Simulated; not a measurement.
# B₂H₂ (triplet): correlated methods under varied settings at distance B1–H3 = 2.197 Å, part 2 of 2

Gaussian basis; the settings change from run to run. The steps go on from the part before.

## (4) CISD/def2-SVP

Input file in.yaml:

```yaml
crystal:
  periodic: [false, false, false]
  atoms:
    - {symbol: B, position_ang: [0.000000, -0.037336, 0.655021]}
    - {symbol: B, position_ang: [0.000000, -0.037336, -0.930061]}
    - {symbol: H, position_ang: [0.000000, 1.886131, 1.716662]}
    - {symbol: H, position_ang: [0.000000, -1.085204, 1.233383]}
basis:
  gaussian: {orbitals: def2-SVP}
magnetization: {spin_polarized: false, initial_magnetization: 2}
correlation: {active_space: {ras: {orbitals: [3, 2, 31], electrons: 8, max_holes: 2, max_particles: 2}, fixed_orbitals: true}}
accuracy: high
scf: {lower_state_search: off}
```

The run is started by

```
$ dft run in.yaml --threads 1 --pin off --events-out ev --progress --plain --max-ram 2393MiB
```

Log:

```text
Functional definition: HF
  name "HF"
  cite "Fock, Z. Phys. 61, 126 (1930) doi:10.1007/BF01340294"
  parent pbe
  exchange = exact_x
  correlation = 0
these checks for a lower state are left out or cut short: stability, starts, cluster_reference, orbital_swaps, neighbouring_geometries, increment
834 factors; integrals over basis functions are off by at most 2.9e-9 eV
mean field evaluation 1: about -1364.3140 eV, gradient 1.1e1 eV
mean field evaluation 2: about -1364.3158 eV, gradient 1.1e1 eV
mean field evaluation 4: about -1366.1170 eV, gradient 3.0e0 eV
mean field evaluation 8: about -1366.3846 eV, gradient 1.8e-1 eV
mean field evaluation 16: about -1366.3848 eV, gradient 2.8e-8 eV
mean field -1366.38480081 eV, -50.2137152607 hartree, gradient 2.8e-8 eV, S^2 2.000000; 0 other end points of the search recorded, 0 dependent functions left out
reference -1366.38480081 eV, -50.2137152607 hartree; 7, 5 occupied and 31, 33 virtual orbitals, 834 factors
state -1370.70148829 eV, -50.3723505997 hartree
Total energy: -1370.70148829 eV, -50.3723505997 hartree
Checks for a lower state left out: stability, starts, cluster_reference, orbital_swaps, neighbouring_geometries, increment
```

Run time: 0.87 s. Hardware: 1 thread of Intel Xeon 6975P-C, shared host.

From the report: 41,344 determinants.

## (5) CCSDT(Q)/B/6-31G

Input file in.yaml:

```yaml
crystal:
  periodic: [false, false, false]
  atoms:
    - {symbol: B, position_ang: [0.000000, -0.037336, 0.655021]}
    - {symbol: B, position_ang: [0.000000, -0.037336, -0.930061]}
    - {symbol: H, position_ang: [0.000000, 1.886131, 1.716662]}
    - {symbol: H, position_ang: [0.000000, -1.085204, 1.233383]}
basis:
  gaussian: {orbitals: 6-31G}
magnetization: {spin_polarized: false, initial_magnetization: 2}
hamiltonian: {xc: {name: B3LYP}}
correlation: {method: ccsdt_q_b, electrons: all, diis_vectors: 4}
output: {forces: true}
```

Launched as before.

Log, cut to the lines that bear on the results:

```text
Functional definition: B3LYP
  name "B3LYP"
  cite "Stephens, Devlin, Chabalowski & Frisch, J. Phys. Chem. 98, 11623 (1994) doi:10.1021/j100096a001"
  cite "Becke, Phys. Rev. A 38, 3098 (1988) doi:10.1103/PhysRevA.38.3098"
  cite "Lee, Yang & Parr, Phys. Rev. B 37, 785 (1988) doi:10.1103/PhysRevB.37.785"
  cite "Vosko, Wilk & Nusair, Can. J. Phys. 58, 1200 (1980) doi:10.1139/p80-159"
[...]
505 factors; integrals over basis functions are off by at most 2.0e-7 eV
[...]
mean field -1376.94736653 eV, -50.6018823914 hartree, gradient 1.3e-6 eV, S^2 2.000000; 2 other end points of the search recorded, 0 dependent functions left out
[...]
unrestricted determinant -1367.46268501 eV, -50.2533267745 hartree, S^2 2.5805
reference -1366.60419180 eV, -50.2217777311 hartree; 7, 5 occupied and 15, 17 virtual orbitals, 505 factors
second order -2.86054315 eV of doubles, -0.29769638 eV of singles
cycle   1  -3.55110792 eV  change   -4.0e-1 eV  update   1.1e-1
[...]
cycle  37  -4.24395625 eV  change   -1.7e-7 eV  update   5.9e-7
perturbative correction -0.00943205 eV, -0.0003466214 hartree
[...]
Total energy: -1370.85758010 eV, -50.3780868681 hartree
Atom 0 at     0.000000    -0.037336     0.655021 Å, force     0.000000     1.222256     0.973888 eV/Å
Atom 1 at     0.000000    -0.037336    -0.930061 Å, force     0.000000     0.536336    -0.544075 eV/Å
Atom 2 at     0.000000     1.886131     1.716662 Å, force    -0.000000    -1.870908    -1.084293 eV/Å
Atom 3 at     0.000000    -1.085204     1.233383 Å, force     0.000000     0.112316     0.654480 eV/Å
Dipole moment:    -0.000000    -0.122287    -0.186521 e Å
```

Run time: 36 s. Hardware: 1 thread of Intel Xeon 6975P-C, shared host; peak memory 0.48 GiB.

From the report: correlation -4.2534 eV; T1 0.025; largest double amplitude 0.23. The orbitals are Kohn-Sham ones, so correlation energy and T1 don't compare with those on Hartree-Fock orbitals.

## (6) BCCD(T) on UHF/6-31++G**

Input file in.yaml:

```yaml
crystal:
  periodic: [false, false, false]
  atoms:
    - {symbol: B, position_ang: [0.000000, -0.037336, 0.655021]}
    - {symbol: B, position_ang: [0.000000, -0.037336, -0.930061]}
    - {symbol: H, position_ang: [0.000000, 1.886131, 1.716662]}
    - {symbol: H, position_ang: [0.000000, -1.085204, 1.233383]}
basis:
  gaussian: {orbitals: "6-31++G**"}
magnetization: {spin_polarized: true, initial_magnetization: 2}
correlation: {method: bccd_t, electrons: all, diis_vectors: 2}
accuracy: high
scf: {lower_state_search: light}
```

Launched as before.

Log, cut to the lines that bear on the results:

```text
Functional definition: HF
  name "HF"
  cite "Fock, Z. Phys. 61, 126 (1930) doi:10.1007/BF01340294"
  parent pbe
[...]
988 factors; integrals over basis functions are off by at most 3.0e-9 eV
[...]
mean field -1368.21052430 eV, -50.2808093617 hartree, gradient 1.0e-8 eV, S^2 2.660186; 18 other end points of the search recorded, 0 dependent functions left out
determinant -1368.21052430 eV, -50.2808093617 hartree, with singles and doubles -1372.37856045 eV, -50.4339818651 hartree
determinant -1367.97525948 eV, -50.2721635388 hartree, with singles and doubles -1372.30839730 eV, -50.4314034168 hartree
determinant -1367.05185946 eV, -50.2382292141 hartree, with singles and doubles -1371.12456049 eV, -50.3878982164 hartree
determinant -1366.67487050 eV, -50.2243751255 hartree, with singles and doubles -1370.76039434 eV, -50.3745153573 hartree
[...]
determinant -1366.04072724 eV, -50.2010707903 hartree, with singles and doubles -1370.64701976 eV, -50.3703489182 hartree
determinant -1365.85725876 eV, -50.1943284481 hartree, with singles and doubles -1370.13062974 eV, -50.3513719349 hartree
determinant -1365.11756651 eV, -50.1671452593 hartree, with singles and doubles -1369.38736201 eV, -50.3240573496 hartree
determinant -1368.21052430 eV, -50.2808093617 hartree, with singles and doubles -1372.48196196 eV, -50.4377818004 hartree
determinant -1367.97525948 eV, -50.2721635388 hartree, with singles and doubles -1372.43588754 eV, -50.4360885968 hartree
reference -1368.21052430 eV, -50.2808093617 hartree; 7, 5 occupied and 43, 45 virtual orbitals, 988 factors
second order -3.17648895 eV of doubles, -0.00000000 eV of singles
cycle   1  -4.37168622 eV  change   -1.0e-1 eV  update   5.4e-2
[...]
cycle  83  -4.27460537 eV  change   2.4e-10 eV  update  3.4e-10
perturbative correction -0.25239608 eV, -0.0092753847 hartree
Total energy: -1372.73752575 eV, -50.4471735964 hartree
```

Run time: 24 s. Hardware: 1 thread of Intel Xeon 6975P-C, shared host; peak memory 0.29 GiB.

From the report: ⟨S²⟩ of the determinant 2.660 (pure triplet: 2.00); correlation -4.5270 eV; largest double amplitude 0.13. The determinant is far from a pure spin state, so its energy mixes those of several spin states (harmless only where they are near-degenerate, as at dissociation).

## (7) All runs side by side

```
                                                 level         correlated  functions  energy (eV)    time
      NEVPT2(6,4)/6-31G (excited root 2 of an average)                all         22   -1366.5052  0.21 s
MRCISD+Q(relaxed)(4,8)/STO-3G (mean of several states)  outside noble gas         12   -1349.6543   6.5 s
                                         CISD/def2-SVP  outside noble gas         38   -1370.7015  0.87 s
                  CCSDT(Q)/B/6-31G (on B3LYP orbitals)                all         22   -1370.8576    36 s
                              BCCD(T) on UHF/6-31++G**                all         50   -1372.7375    24 s
```

## (8) Results

This closing draws on all 2 parts.

```
quantity                                                     value
    runs                                                         5
quickest  NEVPT2(6,4)/6-31G (excited root 2 of an average), 0.21 s
 slowest                CCSDT(Q)/B/6-31G (on B3LYP orbitals), 36 s
```

In words: Total energies in different bases, with other cores or another treatment of relativity can't be set against each other. CCSDT(Q)/B/6-31G (on B3LYP orbitals) took 169 times as long as NEVPT2(6,4)/6-31G (excited root 2 of an average); the jobs differ in more than the method.
